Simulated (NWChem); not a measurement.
**PBE0/def2-SVP run of CH3N (SMILES C=N)**

Aim: a structure relaxation of CH3N. 

Program for the calculation: NWChem 7.3.0.

2 further runs of the same task are left out: 1 that didn't finish, 1 set aside as unsound or not needed.

**What was measured.**

NIST CCCBDB quotes, for the gas: dipole moment 2 D.

How close the calculation comes is told below.

## Step 1: The structure to begin with

CH3N has 5 atoms, charge 0, and is taken as a singlet. As SMILES, `C=N`. Geometry: relaxed at PBE0-D4/def2-TZVP. The run starts from this shape.

Bond lengths: C1–N2 1.261 Å, C1–H3 1.096 Å, C1–H4 1.092 Å, N2–H5 1.021 Å. Angles: C1–N2–H5 111.0°, N2–C1–H3 124.9°, N2–C1–H4 118.8°, H3–C1–H4 116.3°.

## Step 2: A structure relaxation at PBE0/def2-SVP

The input, ch3n.nw:

```
echo
start ch3n
title "CH3N"
memory stack 880 mb heap 220 mb global 1100 mb
charge 0

geometry units bohr
   C   -0.07029781  -0.73037915   0.07180959
   N    1.17767732   1.23644780  -0.42688913
   H   -2.06017942  -0.75702429   0.64760914
   H    0.86454970  -2.56416938  -0.06840809
   H    0.08825021   2.81531398  -0.22412152
end

basis "ao basis" spherical bse
   * library def2-SVP
end

dft
   xc pbe0
   grid fine
   convergence energy 1e-08
   iterations 100
   mulliken
   noprint "final vectors analysis"
end

driver
   tight
   maxiter 40
end

task dft optimize
task dft frequencies
```

Command:

```bash
$ nwchem ch3n.nw > ch3n.out
```

Output:

```text
[...]
 Group name             Cs
[...]
          Wavefunction type:  closed shell.
          No. of atoms     :     5
          No. of electrons :    16
[...]
          Charge           :     0
          Spin multiplicity:     1
[...]
          AO basis - number of functions:    43
[...]
              XC Information
              --------------
                         PBE0 Method XC Functional
                     Hartree-Fock (Exact) Exchange  0.250
          PerdewBurkeErnzerhof Exchange Functional  0.750
            Perdew 1991 LDA Correlation Functional  1.000 local
           PerdewBurkeErnz. Correlation Functional  1.000 non-local
[...]
 d= 0,ls=0.0,diis     1    -94.4014516832 -1.27D+02  1.87D-02  2.96D-01     0.2
[...]
         Total DFT energy =      -94.440688249092
[...]
  wavefunction    = closed shell
[...]
@    0     -94.44068825  0.0D+00  0.00723  0.00397  0.00000  0.00000      1.7
[...]
         Total DFT energy =      -94.440883711685
[...]
@    1     -94.44088623 -2.0D-04  0.00253  0.00087  0.00801  0.01460      3.5
[...]
@    3     -94.44089746 -1.1D-06  0.00006  0.00004  0.00084  0.00160      6.0
[...]
         Total DFT energy =    -94.440897549446
[...]
@    4     -94.44089755 -9.1D-08  0.00003  0.00001  0.00034  0.00068      6.9
[...]
         Total DFT energy =      -94.440897551486
[...]
         Total DFT energy =    -94.440897551486
[...]
                         DFT ENERGY GRADIENTS
    atom               coordinates                        gradient
                 x          y          z           x          y          z
   1 C       0.019776  -1.093967   0.000000   -0.000001  -0.000002   0.000000
   2 N       0.215774   1.286944   0.000000   -0.000002   0.000004   0.000000
   3 H      -1.780247  -2.159616   0.000000    0.000001   0.000000   0.000000
   4 H       1.749588  -2.255227   0.000000   -0.000000  -0.000000   0.000000
   5 H      -1.541747   2.106530   0.000000    0.000002  -0.000002   0.000000
[...]
@    5     -94.44089755 -2.0D-09  0.00000  0.00000  0.00002  0.00005      7.5
[...]
      Optimization converged
[...]
@    5     -94.44089755 -2.0D-09  0.00000  0.00000  0.00002  0.00005      7.5
[...]
 d= 0,ls=0.0,diis     2    -94.4408974765  2.74D-10  6.79D-07  3.26D-09     8.0
         Total DFT energy =      -94.440897476541
      One electron energy =     -191.877990738404
           Coulomb energy =       77.811359385509
    Exchange-Corr. energy =      -13.269074358112
 Nuclear repulsion energy =       32.894808234467
[...]
      Total Density - Mulliken Population Analysis
     ---------------------------------------------
    Atom       Charge   Shell Charges
 -----------   ------   -------------------------------------------------------
    1 C    6     6.04   1.99  0.92  0.25  2.02  0.81  0.05
    2 N    7     7.19   1.99  1.04  0.57  2.31  1.26  0.03
    3 H    1     0.95   0.75  0.19  0.02
    4 H    1     0.93   0.74  0.17  0.02
    5 H    1     0.88   0.73  0.11  0.05
[...]
```

Run time: 22 s. Hardware: 1 thread of Intel Xeon 6975P-C (Granite Rapids), shared host; peak memory 0.13 GiB.

The path in brief:

| step | energy from the first frame kept (eV) |
| --- | --- |
| 0 | 0.0000 |
| 1 | -0.0054 |
| 2 | -0.0057 |
| 3 | -0.0057 |
| 4 | -0.0057 |
| 5 | -0.0057 |

After the run. Bond lengths: C1–N2 1.264 Å, C1–H3 1.107 Å, C1–H4 1.103 Å, N2–H5 1.026 Å. Angles: C1–N2–H5 110.3°, N2–C1–H3 125.3°, N2–C1–H4 119.2°, H3–C1–H4 115.5°.

## Step 3: Summary of results

At PBE0/def2-SVP:

| quantity | value |
| --- | --- |
| total energy at the end | -94.44090 Eh |
| dipole moment | 1.94 D |
| lowest harmonic wavenumber | 1067 cm⁻¹ |
| highest harmonic wavenumber | 3483 cm⁻¹ |
| zero-point energy | 105.3 kJ/mol |
| ideal-gas entropy at 298.15 K (symmetry number 1 as used) | 54.2 cal/(mol K) |

What this shows: At the final geometry: Bond lengths: C1–N2 1.264 Å, C1–H3 1.107 Å, C1–H4 1.103 Å, N2–H5 1.026 Å. Angles: C1–N2–H5 110.3°, N2–C1–H3 125.3°, N2–C1–H4 119.2°, H3–C1–H4 115.5°. All 9 modes are real, so the shape is a minimum at this level. The optimisation took 6 steps and changed the energy by -0.006 eV. Mulliken charges run from -0.19 on N2 to +0.12 on H5; they depend strongly on the basis. Experiment gives 2.00 D for the dipole moment (NIST CCCBDB), so the computed value is 0.06 D (3 %) too low.
